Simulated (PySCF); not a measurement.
**Computed and published core binding energies of tert-butanol**

What was measured (core binding energies): C 1s of C2 292.16 eV [1]; O 1s of O5 538.26 eV [1]. Sources and the comparison follow the method.

Species: tert-butanol, C4H10O.
Structure used (GFN2-xTB), in Å, numbered top down from 1:
```
atom  x, y, z in Å
C1    -0.730   -1.246    0.042
C2     0.049    0.059    0.243
C3    -0.608    1.189   -0.560
C4     1.506   -0.121   -0.183
O5     0.083    0.399    1.622
H6    -1.768   -1.123    0.347
H7    -0.708   -1.543   -1.002
H8    -0.286   -2.037    0.642
H9    -1.648    1.314   -0.264
H10   -0.082    2.124   -0.381
H11   -0.576    0.967   -1.623
H12    1.565   -0.386   -1.234
H13    1.964   -0.907    0.411
H14    2.055    0.800   -0.012
H15   -0.821    0.522    1.931
```

Method used: delta-SCF UKS SCAN, pcX-2 on the ionised atom, pcseg-1 elsewhere, spin-free X2C in PySCF 2.14.0. Binding energies are ΔSCF values: E(core-ionised, relaxed orbitals) − E(ground state) at a fixed geometry, referred to the vacuum level.

```
atom             environment  level  this calculation (eV)  reference (eV)  difference (eV)  source
  C2  carbinol carbon (C–OH)   C 1s                 292.02          292.16            -0.14     [1]
  O5          alcohol oxygen   O 1s                 538.30          538.26            +0.04     [1]
```

[1] measured, gas; Abu-samha, Wang, Carroll, Saethre, Boerve, Phys. Chem. Chem. Phys. 2026 (oxygen 1s photoelectron spectroscopy of gaseous alcohols) Note: vertical.

How well does this level of theory reproduce the measurements here?

Over the 2 different measured values (2 distinct lines) the mean signed difference is -0.05 eV, the mean unsigned one 0.09 eV and the largest 0.14 eV. The calculation is vertical and has no vibrational structure, and measured positions depend on the energy calibration.

What does the calculation give for the levels without a reference value here?

C1/C3/C4 C 1s 290.44 eV.

Lowest listed C 1s: C1/C3/C4, bonded to C and 3 H. Highest, 1.58 eV above it: C2, bonded to O and 3 C. Summing the Pauling electronegativity differences to the bonded atoms, each weighted by its formal bond order, gives -1.05 for the lowest site and +0.89 for the highest.

One atom of each set of topologically equivalent atoms was ionised and stands for the set; in this conformer not all members are related by symmetry, and their own values weren't computed. Isolated species at its GFN2-xTB geometry, gas phase.

The PySCF run behind this (15 atoms in its input) took 29 s (wall time) on one thread (processor not recorded).
